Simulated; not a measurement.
EuO:
```
EuO
1.0
    0.00000     2.52371     2.52371
    2.52371     0.00000     2.52371
    2.52371     2.52371     0.00000
Eu O
1 1
Direct
  0.00000   0.00000   0.00000
  0.50000   0.50000   0.50000
```
Starting moments (μB, in the order of the atoms Eu O): 7.1 -0.1.

Relaxed with r²SCAN. Special points in fractions of this cell's reciprocal vectors: Γ (0.000, 0.000, 0.000); X (0.500, 0.000, 0.500); U (0.625, 0.250, 0.625); K (0.375, 0.375, 0.750); L (0.500, 0.500, 0.500); W (0.500, 0.250, 0.750).

### Question
List the band energies nearest the Fermi level at these points for r²SCAN in a plane-wave PAW code.

### Answer
In eV from the Fermi level; about four levels below and three above (degenerate sets whole), none deeper than 8.9 eV; … stands for higher levels left out; points with the same levels are listed once.

| k | below | above |
|---|---|---|
| Γ ↑ | -0.69 -0.31 -0.31 -0.31 | 0.07 0.07 0.07 |
| X ↑ | -0.43 -0.43 -0.43 -0.29 -0.06 -0.06 | 4.08 6.27 … |
| U ↑ | -0.42 -0.40 -0.29 -0.21 | 0.89 4.21 5.08 |
| L ↑ | -0.31 -0.31 -0.30 -0.28 | 2.62 4.81 4.81 |
| W ↑ | -0.44 -0.44 -0.34 -0.31 -0.29 | 2.16 2.16 4.86 |
| Γ ↓ | -4.21 -4.21 -4.21 | 1.46 3.07 3.07 3.07 |
| X ↓ | -4.08 -4.08 -4.05 -0.22 | 5.24 5.47 5.69 |
| U ↓ | -4.95 -4.67 -4.17 | 1.38 4.52 5.50 |
| L ↓ | -6.22 -5.39 -5.39 | 3.44 4.71 5.51 5.51 |
| W ↓ | -5.33 -4.21 -4.21 | 2.66 2.66 5.74 5.74 |

Space group Fm-3m (rock salt). Symmetry was held in the r²SCAN relaxation. Spin order of the final state: ferromagnetic, chosen from 3 collinear starts compared on coarse meshes (ties went to the first, and starts can fall back to one state), not a proven ground state. Textbook magnetic order: ferromagnetic. Caveat: open 4f shells can settle in a state that is not the lowest. Other orbital occupations within this spin state were not tried. No Hubbard U is applied. The measured gap is 1.12 eV (compiled measured gap; kind and temperature not stated; temperature not stated; sources disagree; as given in Manish Kothakonda, Aaron D. Kaplan, Eric B. Isaacs et al., ACS Materials Au (2022), arXiv:2208.02841), which this level misses. Scalar-relativistic: spin–orbit coupling is off unless named, which matters more the heavier the elements.

Potentials: the later of the program's two PAW sets.
